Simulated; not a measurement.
# BSiH₂ (quartet): PBE, r2SCAN, PBE0, B3LYP, wB97M-V, B2PLYP over vertical spin and charge gaps, cc-pVTZ, part 2 of 3

Gaussian basis; cc-pVTZ, all electrons in the functionals, frozen cores in the correlation of double hybrids and RPA.

## (15) PBE0, charge 1, triplet

in.yaml reads:

```yaml
crystal:
  periodic: [false, false, false]
  atoms:
    - {symbol: Si, position_ang: [0.000000, 0.000000, 0.451790]}
    - {symbol: B, position_ang: [0.000000, 0.000000, -1.418773]}
    - {symbol: H, position_ang: [0.000000, 1.212692, 1.314369]}
    - {symbol: H, position_ang: [0.000000, -1.212692, 1.314369]}
basis:
  gaussian: {orbitals: cc-pVTZ}
total_charge: 1
magnetization: {spin_polarized: true, initial_magnetization: 2}
hamiltonian: {xc: {name: PBE0}}
output: {forces: true, orbitals: {seedname: orbitals}}
```

The run is started by

```bash
$ dft run in.yaml --threads 2 --pin off --events-out ev --progress --plain --max-ram 24576MiB --backend cuda --devices 0, --max-vram 18GiB
```

Standard output, shortened:

```text
Functional definition: PBE0
  name "PBE0"
  cite "Adamo & Barone, J. Chem. Phys. 110, 6158 (1999) doi:10.1063/1.478522"
  cite "Perdew, Burke & Ernzerhof, Phys. Rev. Lett. 77, 3865 (1996) doi:10.1103/PhysRevLett.77.3865"
  parent pbe
[...]
616 factors; their error is unknown
[...]
mean field -8568.92273150 eV, -314.9021021583 hartree, gradient 1.6e-5 eV, S^2 2.003793; 1 other end points of the search recorded, 0 dependent functions left out
[...]
Total energy: -8568.92276024 eV, -314.9021032144 hartree
Atom 0 at     0.000000     0.000000     0.451790 Å, force     0.000000     0.000000     2.267871 eV/Å
Atom 1 at     0.000000     0.000000    -1.418773 Å, force    -0.000000    -0.000000    -1.275707 eV/Å
Atom 2 at     0.000000     1.212692     1.314369 Å, force    -0.000000     0.176380    -0.496082 eV/Å
Atom 3 at     0.000000    -1.212692     1.314369 Å, force    -0.000000    -0.176380    -0.496082 eV/Å
Dipole moment:     0.000000    -0.000000    -0.189388 e Å
```

It took 7 s on 1 × H100 (card shared with other runs) with 2 threads of AMD EPYC 7R13, shared host; peak host memory 0.78 GiB.

From the report: ⟨S²⟩ of the determinant 2.004 (pure triplet: 2.00).

From charge 0, quartet: +761.9 kJ/mol.

## (16) PBE0, charge 1, quintet

in.yaml, as its differences from that of step 15:

```diff
@@ -10,3 +10,3 @@
 total_charge: 1
-magnetization: {spin_polarized: true, initial_magnetization: 2}
+magnetization: {spin_polarized: true, initial_magnetization: 4}
 hamiltonian: {xc: {name: PBE0}}
```

The command is unchanged.

Standard output, shortened:

```text
Functional definition: PBE0
  name "PBE0"
  cite "Adamo & Barone, J. Chem. Phys. 110, 6158 (1999) doi:10.1063/1.478522"
  cite "Perdew, Burke & Ernzerhof, Phys. Rev. Lett. 77, 3865 (1996) doi:10.1103/PhysRevLett.77.3865"
  parent pbe
[...]
616 factors; their error is unknown
[...]
mean field -8564.23144610 eV, -314.7297005996 hartree, gradient 2.3e-5 eV, S^2 6.015572; 1 other end points of the search recorded, 0 dependent functions left out
[...]
Total energy: -8564.23147578 eV, -314.7297016902 hartree
Atom 0 at     0.000000     0.000000     0.451790 Å, force     0.000000     0.000000    -4.376961 eV/Å
Atom 1 at     0.000000     0.000000    -1.418773 Å, force    -0.000000    -0.000000    -0.208550 eV/Å
Atom 2 at     0.000000     1.212692     1.314369 Å, force    -0.000000     1.046187     2.292755 eV/Å
Atom 3 at     0.000000    -1.212692     1.314369 Å, force    -0.000000    -1.046187     2.292755 eV/Å
Dipole moment:     0.000000    -0.000000     0.527382 e Å
```

Wall time 9.5 s (1 × H100 (card shared with other runs) with 2 threads of AMD EPYC 7R13, shared host); peak host memory 0.78 GiB.

From the report: ⟨S²⟩ of the determinant 6.016 (pure quintet: 6.00).

From charge 0, quartet: +1214.5 kJ/mol.

## (17) B3LYP, charge 0, quartet

in.yaml, as its differences from that of step 16:

```diff
@@ -9,5 +9,3 @@
   gaussian: {orbitals: cc-pVTZ}
-total_charge: 1
-magnetization: {spin_polarized: true, initial_magnetization: 4}
-hamiltonian: {xc: {name: PBE0}}
-output: {forces: true, orbitals: {seedname: orbitals}}
+magnetization: {spin_polarized: true, initial_magnetization: 3}
+hamiltonian: {xc: {name: B3LYP}}
```

Same command.

Standard output, shortened:

```text
Functional definition: B3LYP
  name "B3LYP"
  cite "Stephens, Devlin, Chabalowski & Frisch, J. Phys. Chem. 98, 11623 (1994) doi:10.1021/j100096a001"
  cite "Becke, Phys. Rev. A 38, 3098 (1988) doi:10.1103/PhysRevA.38.3098"
  cite "Lee, Yang & Parr, Phys. Rev. B 37, 785 (1988) doi:10.1103/PhysRevB.37.785"
  cite "Vosko, Wilk & Nusair, Can. J. Phys. 58, 1200 (1980) doi:10.1139/p80-159"
[...]
616 factors; their error is unknown
[...]
mean field -8581.74026152 eV, -315.3731376985 hartree, gradient 2.8e-5 eV, S^2 3.751884; 0 other end points of the search recorded, 0 dependent functions left out
reference -8581.74046631 eV, -315.3731452243 hartree; 12, 9 occupied and 80, 83 virtual orbitals, 616 factors
Total energy: -8581.74046631 eV, -315.3731452243 hartree
```

It took 11 s on 1 × H100 (card shared with other runs) with 2 threads of AMD EPYC 7R13, shared host; peak host memory 0.78 GiB.

From the report: ⟨S²⟩ of the determinant 3.752 (pure quartet: 3.75).

## (18) B3LYP, charge 0, doublet

in.yaml, as its differences from that of step 17:

```diff
@@ -9,3 +9,3 @@
   gaussian: {orbitals: cc-pVTZ}
-magnetization: {spin_polarized: true, initial_magnetization: 3}
+magnetization: {spin_polarized: true, initial_magnetization: 1}
 hamiltonian: {xc: {name: B3LYP}}
```

The command is unchanged.

Standard output, shortened:

```text
Functional definition: B3LYP
  name "B3LYP"
  cite "Stephens, Devlin, Chabalowski & Frisch, J. Phys. Chem. 98, 11623 (1994) doi:10.1021/j100096a001"
  cite "Becke, Phys. Rev. A 38, 3098 (1988) doi:10.1103/PhysRevA.38.3098"
  cite "Lee, Yang & Parr, Phys. Rev. B 37, 785 (1988) doi:10.1103/PhysRevB.37.785"
  cite "Vosko, Wilk & Nusair, Can. J. Phys. 58, 1200 (1980) doi:10.1139/p80-159"
[...]
616 factors; their error is unknown
[...]
mean field -8582.02343087 eV, -315.3835439800 hartree, gradient 3.3e-6 eV, S^2 0.779752; 6 other end points of the search recorded, 0 dependent functions left out
reference -8582.02363724 eV, -315.3835515642 hartree; 11, 10 occupied and 81, 82 virtual orbitals, 616 factors
Total energy: -8582.02363724 eV, -315.3835515642 hartree
```

Run time: 10 s. Hardware: 1 × H100 (card shared with other runs) with 2 threads of AMD EPYC 7R13, shared host; peak host memory 0.78 GiB.

From the report: ⟨S²⟩ of the determinant 0.780 (pure doublet: 0.75).

From charge 0, quartet: -27.3 kJ/mol.

## (19) B3LYP, charge 0, sextet

in.yaml, as its differences from that of step 18:

```diff
@@ -9,3 +9,3 @@
   gaussian: {orbitals: cc-pVTZ}
-magnetization: {spin_polarized: true, initial_magnetization: 1}
+magnetization: {spin_polarized: true, initial_magnetization: 5}
 hamiltonian: {xc: {name: B3LYP}}
```

The command is unchanged.

Standard output, shortened:

```text
Functional definition: B3LYP
  name "B3LYP"
  cite "Stephens, Devlin, Chabalowski & Frisch, J. Phys. Chem. 98, 11623 (1994) doi:10.1021/j100096a001"
  cite "Becke, Phys. Rev. A 38, 3098 (1988) doi:10.1103/PhysRevA.38.3098"
  cite "Lee, Yang & Parr, Phys. Rev. B 37, 785 (1988) doi:10.1103/PhysRevB.37.785"
  cite "Vosko, Wilk & Nusair, Can. J. Phys. 58, 1200 (1980) doi:10.1139/p80-159"
[...]
616 factors; their error is unknown
[...]
mean field -8574.93256085 eV, -315.1229593130 hartree, gradient 1.3e-5 eV, S^2 8.754010; 4 other end points of the search recorded, 0 dependent functions left out
reference -8574.93276760 eV, -315.1229669113 hartree; 13, 8 occupied and 79, 84 virtual orbitals, 616 factors
Total energy: -8574.93276760 eV, -315.1229669113 hartree
```

It took 12 s on 1 × H100 (card shared with other runs) with 2 threads of AMD EPYC 7R13, shared host; peak host memory 0.77 GiB.

From the report: ⟨S²⟩ of the determinant 8.754 (pure sextet: 8.75).

From charge 0, quartet: +656.8 kJ/mol.

## (20) B3LYP, charge 1, triplet

in.yaml, as its differences from that of step 19:

```diff
@@ -9,3 +9,4 @@
   gaussian: {orbitals: cc-pVTZ}
-magnetization: {spin_polarized: true, initial_magnetization: 5}
+total_charge: 1
+magnetization: {spin_polarized: true, initial_magnetization: 2}
 hamiltonian: {xc: {name: B3LYP}}
```

Launched as before.

Standard output, shortened:

```text
Functional definition: B3LYP
  name "B3LYP"
  cite "Stephens, Devlin, Chabalowski & Frisch, J. Phys. Chem. 98, 11623 (1994) doi:10.1021/j100096a001"
  cite "Becke, Phys. Rev. A 38, 3098 (1988) doi:10.1103/PhysRevA.38.3098"
  cite "Lee, Yang & Parr, Phys. Rev. B 37, 785 (1988) doi:10.1103/PhysRevB.37.785"
  cite "Vosko, Wilk & Nusair, Can. J. Phys. 58, 1200 (1980) doi:10.1139/p80-159"
[...]
616 factors; their error is unknown
[...]
mean field -8573.97214618 eV, -315.0876647250 hartree, gradient 1.2e-5 eV, S^2 2.002527; 1 other end points of the search recorded, 0 dependent functions left out
reference -8573.97236324 eV, -315.0876727018 hartree; 11, 9 occupied and 81, 83 virtual orbitals, 616 factors
Total energy: -8573.97236324 eV, -315.0876727018 hartree
```

Wall time 7 s (1 × H100 (card shared with other runs) with 2 threads of AMD EPYC 7R13, shared host); peak host memory 0.78 GiB.

From the report: ⟨S²⟩ of the determinant 2.003 (pure triplet: 2.00).

From charge 0, quartet: +749.5 kJ/mol.

## (21) B3LYP, charge 1, quintet

in.yaml, as its differences from that of step 20:

```diff
@@ -10,3 +10,3 @@
 total_charge: 1
-magnetization: {spin_polarized: true, initial_magnetization: 2}
+magnetization: {spin_polarized: true, initial_magnetization: 4}
 hamiltonian: {xc: {name: B3LYP}}
```

Launched as before.

Standard output, shortened:

```text
Functional definition: B3LYP
  name "B3LYP"
  cite "Stephens, Devlin, Chabalowski & Frisch, J. Phys. Chem. 98, 11623 (1994) doi:10.1021/j100096a001"
  cite "Becke, Phys. Rev. A 38, 3098 (1988) doi:10.1103/PhysRevA.38.3098"
  cite "Lee, Yang & Parr, Phys. Rev. B 37, 785 (1988) doi:10.1103/PhysRevB.37.785"
  cite "Vosko, Wilk & Nusair, Can. J. Phys. 58, 1200 (1980) doi:10.1139/p80-159"
[...]
616 factors; their error is unknown
[...]
mean field -8569.08204874 eV, -314.9079569586 hartree, gradient 2.0e-5 eV, S^2 6.012252; 1 other end points of the search recorded, 0 dependent functions left out
reference -8569.08225954 eV, -314.9079647056 hartree; 12, 8 occupied and 80, 84 virtual orbitals, 616 factors
Total energy: -8569.08225954 eV, -314.9079647056 hartree
```

Wall time 7 s (1 × H100 (card shared with other runs) with 2 threads of AMD EPYC 7R13, shared host); peak host memory 0.78 GiB.

From the report: ⟨S²⟩ of the determinant 6.012 (pure quintet: 6.00).

From charge 0, quartet: +1221.3 kJ/mol.

## (22) wB97M-V, charge 0, quartet

in.yaml, as its differences from that of step 21:

```diff
@@ -9,4 +9,4 @@
   gaussian: {orbitals: cc-pVTZ}
-total_charge: 1
-magnetization: {spin_polarized: true, initial_magnetization: 4}
-hamiltonian: {xc: {name: B3LYP}}
+magnetization: {spin_polarized: true, initial_magnetization: 3}
+hamiltonian: {xc: {name: wB97M-V}}
+output: {forces: true, orbitals: {seedname: orbitals}}
```

Launched as before.

Standard output:

```text
Functional definition: wB97M-V
  name "wB97M-V"
  cite "Mardirossian & Head-Gordon, J. Chem. Phys. 144, 214110 (2016) doi:10.1063/1.4952647"
  cite "Becke, J. Chem. Phys. 107, 8554 (1997) doi:10.1063/1.475007"
  cite "Vydrov & Van Voorhis, J. Chem. Phys. 133, 244103 (2010) doi:10.1063/1.3521275"
  # Of w^i u^j: cxij and so on, Table III.
  parameter omega = 0.3/bohr
  parameter cx = 0.15
  parameter cx01 = 1.007
  parameter cx10 = 0.259
  parameter css00 = 0.443
  parameter css04 = -1.437
  parameter css10 = -4.535
  parameter css20 = -3.390
  parameter css43 = 4.278
  parameter cos00 = 1.000
  parameter cos10 = 1.358
  parameter cos20 = 2.924
  parameter cos21 = -8.812
  parameter cos60 = -1.390
  parameter cos61 = 9.142
  parameter b = 6.0
  parameter c = 0.01
  gx(w, u) = 1 - cx + cx01*u + cx10*w
  gss(w, u) = css00 + css04*u^4 + css10*w + css20*w^2 + css43*w^4*u^3
  gos(w, u) = cos00 + cos10*w + (cos20 + cos21*u)*w^2 + (cos60 + cos61*u)*w^6
  exchange = spin_sum(e_x_unif_sr(omega)*gx(b97_w, b97_u_x)) + cx*exact_x_sr(omega) + exact_x_lr(omega)
  correlation = spin_sum(e_c_pw_mod_same_spin*gss(b97_w, b97_u_same))
      + integral(e_c_pw_mod_opposite_spin*gos(b97_w_opposite, b97_u_opposite)) + vv10(b, c)
616 factors; their error is unknown
133 factors; integrals over basis functions are off by at most 7.7e-5 eV
mean field evaluation 1: about -8579.2025 eV, gradient 6.5e0 eV
mean field evaluation 2: about -8579.6932 eV, gradient 2.2e0 eV
mean field evaluation 4: about -8579.8398 eV, gradient 5.3e-1 eV
mean field evaluation 8: about -8579.8629 eV, gradient 1.1e-1 eV
mean field evaluation 16: about -8579.8630 eV, gradient 5.5e-5 eV
mean field -8579.86303716 eV, -315.3041509757 hartree, gradient 5.5e-5 eV, S^2 3.750996; 0 other end points of the search recorded, 0 dependent functions left out
the calculation of the forces begins
reference -8579.86307358 eV, -315.3041523139 hartree; 12, 9 occupied and 80, 83 virtual orbitals, 616 factors
Total energy: -8579.86307358 eV, -315.3041523139 hartree
Atom 0 at     0.000000     0.000000     0.451790 Å, force     0.000000     0.000000     0.046200 eV/Å
Atom 1 at     0.000000     0.000000    -1.418773 Å, force    -0.000000    -0.000000     0.108453 eV/Å
Atom 2 at     0.000000     1.212692     1.314369 Å, force    -0.000000    -0.109863    -0.077327 eV/Å
Atom 3 at     0.000000    -1.212692     1.314369 Å, force    -0.000000     0.109863    -0.077327 eV/Å
Dipole moment:     0.000000    -0.000000     0.319352 e Å
```

Run time: 12 s. Hardware: 1 × H100 (card shared with other runs) with 2 threads of AMD EPYC 7R13, shared host; peak host memory 0.83 GiB.

From the report: ⟨S²⟩ of the determinant 3.751 (pure quartet: 3.75).

## (23) wB97M-V, charge 0, doublet

in.yaml, as its differences from that of step 22:

```diff
@@ -9,4 +9,4 @@
   gaussian: {orbitals: cc-pVTZ}
-magnetization: {spin_polarized: true, initial_magnetization: 3}
+magnetization: {spin_polarized: true, initial_magnetization: 1}
 hamiltonian: {xc: {name: wB97M-V}}
-output: {forces: true, orbitals: {seedname: orbitals}}
+output: {orbitals: {seedname: orbitals}}
```

The command is unchanged.

Standard output, shortened:

```text
Functional definition: wB97M-V
  name "wB97M-V"
  cite "Mardirossian & Head-Gordon, J. Chem. Phys. 144, 214110 (2016) doi:10.1063/1.4952647"
  cite "Becke, J. Chem. Phys. 107, 8554 (1997) doi:10.1063/1.475007"
  cite "Vydrov & Van Voorhis, J. Chem. Phys. 133, 244103 (2010) doi:10.1063/1.3521275"
  # Of w^i u^j: cxij and so on, Table III.
[...]
  gx(w, u) = 1 - cx + cx01*u + cx10*w
[...]
      + integral(e_c_pw_mod_opposite_spin*gos(b97_w_opposite, b97_u_opposite)) + vv10(b, c)
616 factors; their error is unknown
133 factors; integrals over basis functions are off by at most 7.7e-5 eV
[...]
mean field -8580.08672187 eV, -315.3123712369 hartree, gradient 1.4e-6 eV, S^2 0.786455; 4 other end points of the search recorded, 0 dependent functions left out
reference -8580.08675913 eV, -315.3123726064 hartree; 11, 10 occupied and 81, 82 virtual orbitals, 616 factors
Total energy: -8580.08675913 eV, -315.3123726064 hartree
```

Run time: 16 s. Hardware: 1 × H100 (card shared with other runs) with 2 threads of AMD EPYC 7R13, shared host; peak host memory 0.83 GiB.

From the report: ⟨S²⟩ of the determinant 0.786 (pure doublet: 0.75).

From charge 0, quartet: -21.6 kJ/mol.

## (24) wB97M-V, charge 0, sextet

in.yaml, as its differences from that of step 23:

```diff
@@ -9,3 +9,3 @@
   gaussian: {orbitals: cc-pVTZ}
-magnetization: {spin_polarized: true, initial_magnetization: 1}
+magnetization: {spin_polarized: true, initial_magnetization: 5}
 hamiltonian: {xc: {name: wB97M-V}}
```

The command is unchanged.

Standard output, shortened:

```text
Functional definition: wB97M-V
  name "wB97M-V"
  cite "Mardirossian & Head-Gordon, J. Chem. Phys. 144, 214110 (2016) doi:10.1063/1.4952647"
  cite "Becke, J. Chem. Phys. 107, 8554 (1997) doi:10.1063/1.475007"
  cite "Vydrov & Van Voorhis, J. Chem. Phys. 133, 244103 (2010) doi:10.1063/1.3521275"
  # Of w^i u^j: cxij and so on, Table III.
[...]
  gx(w, u) = 1 - cx + cx01*u + cx10*w
[...]
      + integral(e_c_pw_mod_opposite_spin*gos(b97_w_opposite, b97_u_opposite)) + vv10(b, c)
616 factors; their error is unknown
133 factors; integrals over basis functions are off by at most 7.7e-5 eV
[...]
mean field -8572.94515161 eV, -315.0499233707 hartree, gradient 1.7e-5 eV, S^2 8.752445; 2 other end points of the search recorded, 0 dependent functions left out
reference -8572.94518733 eV, -315.0499246833 hartree; 13, 8 occupied and 79, 84 virtual orbitals, 616 factors
Total energy: -8572.94518733 eV, -315.0499246833 hartree
```

Run time: 20 s. Hardware: 1 × H100 (card shared with other runs) with 2 threads of AMD EPYC 7R13, shared host; peak host memory 0.83 GiB.

From the report: ⟨S²⟩ of the determinant 8.752 (pure sextet: 8.75).

From charge 0, quartet: +667.5 kJ/mol.

## (25) wB97M-V, charge 1, triplet

in.yaml, as its differences from that of step 24:

```diff
@@ -9,4 +9,5 @@
   gaussian: {orbitals: cc-pVTZ}
-magnetization: {spin_polarized: true, initial_magnetization: 5}
+total_charge: 1
+magnetization: {spin_polarized: true, initial_magnetization: 2}
 hamiltonian: {xc: {name: wB97M-V}}
-output: {orbitals: {seedname: orbitals}}
+output: {forces: true, orbitals: {seedname: orbitals}}
```

Same command.

Standard output:

```text
Functional definition: wB97M-V
  name "wB97M-V"
  cite "Mardirossian & Head-Gordon, J. Chem. Phys. 144, 214110 (2016) doi:10.1063/1.4952647"
  cite "Becke, J. Chem. Phys. 107, 8554 (1997) doi:10.1063/1.475007"
  cite "Vydrov & Van Voorhis, J. Chem. Phys. 133, 244103 (2010) doi:10.1063/1.3521275"
  # Of w^i u^j: cxij and so on, Table III.
  parameter omega = 0.3/bohr
  parameter cx = 0.15
  parameter cx01 = 1.007
  parameter cx10 = 0.259
  parameter css00 = 0.443
  parameter css04 = -1.437
  parameter css10 = -4.535
  parameter css20 = -3.390
  parameter css43 = 4.278
  parameter cos00 = 1.000
  parameter cos10 = 1.358
  parameter cos20 = 2.924
  parameter cos21 = -8.812
  parameter cos60 = -1.390
  parameter cos61 = 9.142
  parameter b = 6.0
  parameter c = 0.01
  gx(w, u) = 1 - cx + cx01*u + cx10*w
  gss(w, u) = css00 + css04*u^4 + css10*w + css20*w^2 + css43*w^4*u^3
  gos(w, u) = cos00 + cos10*w + (cos20 + cos21*u)*w^2 + (cos60 + cos61*u)*w^6
  exchange = spin_sum(e_x_unif_sr(omega)*gx(b97_w, b97_u_x)) + cx*exact_x_sr(omega) + exact_x_lr(omega)
  correlation = spin_sum(e_c_pw_mod_same_spin*gss(b97_w, b97_u_same))
      + integral(e_c_pw_mod_opposite_spin*gos(b97_w_opposite, b97_u_opposite)) + vv10(b, c)
616 factors; their error is unknown
133 factors; integrals over basis functions are off by at most 7.7e-5 eV
mean field evaluation 1: about -8571.2051 eV, gradient 8.6e0 eV
mean field evaluation 2: about -8571.8895 eV, gradient 4.5e0 eV
mean field evaluation 4: about -8572.1030 eV, gradient 6.2e-1 eV
mean field evaluation 8: about -8572.1310 eV, gradient 1.3e-1 eV
mean field evaluation 16: about -8572.1313 eV, gradient 9.5e-5 eV
mean field -8572.13125645 eV, -315.0200132752 hartree, gradient 1.2e-5 eV, S^2 2.001922; 1 other end points of the search recorded, 0 dependent functions left out
the calculation of the forces begins
reference -8572.13129542 eV, -315.0200147076 hartree; 11, 9 occupied and 81, 83 virtual orbitals, 616 factors
Total energy: -8572.13129542 eV, -315.0200147076 hartree
Atom 0 at     0.000000     0.000000     0.451790 Å, force     0.000000     0.000000     2.508469 eV/Å
Atom 1 at     0.000000     0.000000    -1.418773 Å, force    -0.000000    -0.000000    -1.215470 eV/Å
Atom 2 at     0.000000     1.212692     1.314369 Å, force    -0.000000     0.000864    -0.646500 eV/Å
Atom 3 at     0.000000    -1.212692     1.314369 Å, force    -0.000000    -0.000864    -0.646500 eV/Å
Dipole moment:     0.000000    -0.000000    -0.195659 e Å
```

Wall time 16 s (1 × H100 (card shared with other runs) with 2 threads of AMD EPYC 7R13, shared host); peak host memory 0.83 GiB.

From the report: ⟨S²⟩ of the determinant 2.002 (pure triplet: 2.00).

From charge 0, quartet: +746.0 kJ/mol.

## (26) wB97M-V, charge 1, quintet

in.yaml, as its differences from that of step 25:

```diff
@@ -10,3 +10,3 @@
 total_charge: 1
-magnetization: {spin_polarized: true, initial_magnetization: 2}
+magnetization: {spin_polarized: true, initial_magnetization: 4}
 hamiltonian: {xc: {name: wB97M-V}}
```

The command is unchanged.

Standard output:

```text
Functional definition: wB97M-V
  name "wB97M-V"
  cite "Mardirossian & Head-Gordon, J. Chem. Phys. 144, 214110 (2016) doi:10.1063/1.4952647"
  cite "Becke, J. Chem. Phys. 107, 8554 (1997) doi:10.1063/1.475007"
  cite "Vydrov & Van Voorhis, J. Chem. Phys. 133, 244103 (2010) doi:10.1063/1.3521275"
  # Of w^i u^j: cxij and so on, Table III.
  parameter omega = 0.3/bohr
  parameter cx = 0.15
  parameter cx01 = 1.007
  parameter cx10 = 0.259
  parameter css00 = 0.443
  parameter css04 = -1.437
  parameter css10 = -4.535
  parameter css20 = -3.390
  parameter css43 = 4.278
  parameter cos00 = 1.000
  parameter cos10 = 1.358
  parameter cos20 = 2.924
  parameter cos21 = -8.812
  parameter cos60 = -1.390
  parameter cos61 = 9.142
  parameter b = 6.0
  parameter c = 0.01
  gx(w, u) = 1 - cx + cx01*u + cx10*w
  gss(w, u) = css00 + css04*u^4 + css10*w + css20*w^2 + css43*w^4*u^3
  gos(w, u) = cos00 + cos10*w + (cos20 + cos21*u)*w^2 + (cos60 + cos61*u)*w^6
  exchange = spin_sum(e_x_unif_sr(omega)*gx(b97_w, b97_u_x)) + cx*exact_x_sr(omega) + exact_x_lr(omega)
  correlation = spin_sum(e_c_pw_mod_same_spin*gss(b97_w, b97_u_same))
      + integral(e_c_pw_mod_opposite_spin*gos(b97_w_opposite, b97_u_opposite)) + vv10(b, c)
616 factors; their error is unknown
133 factors; integrals over basis functions are off by at most 7.7e-5 eV
mean field evaluation 1: about -8565.8895 eV, gradient 1.2e1 eV
mean field evaluation 2: about -8566.8459 eV, gradient 5.2e0 eV
mean field evaluation 4: about -8567.0999 eV, gradient 5.8e-1 eV
mean field evaluation 8: about -8567.1211 eV, gradient 1.1e-1 eV
mean field evaluation 16: about -8567.1212 eV, gradient 4.1e-5 eV
mean field -8567.12124666 eV, -314.8358988113 hartree, gradient 4.1e-5 eV, S^2 6.010817; 1 other end points of the search recorded, 0 dependent functions left out
the calculation of the forces begins
reference -8567.12128379 eV, -314.8359001759 hartree; 12, 8 occupied and 80, 84 virtual orbitals, 616 factors
Total energy: -8567.12128379 eV, -314.8359001759 hartree
Atom 0 at     0.000000     0.000000     0.451790 Å, force     0.000000     0.000000    -4.425097 eV/Å
Atom 1 at     0.000000     0.000000    -1.418773 Å, force    -0.000000    -0.000000    -0.045498 eV/Å
Atom 2 at     0.000000     1.212692     1.314369 Å, force    -0.000000     0.958172     2.235298 eV/Å
Atom 3 at     0.000000    -1.212692     1.314369 Å, force    -0.000000    -0.958172     2.235298 eV/Å
Dipole moment:     0.000000    -0.000000     0.548534 e Å
```

It took 9.5 s on 1 × H100 (card shared with other runs) with 2 threads of AMD EPYC 7R13, shared host; peak host memory 0.83 GiB.

From the report: ⟨S²⟩ of the determinant 6.011 (pure quintet: 6.00).

From charge 0, quartet: +1229.4 kJ/mol.

(Continued in part 3 of 3.)
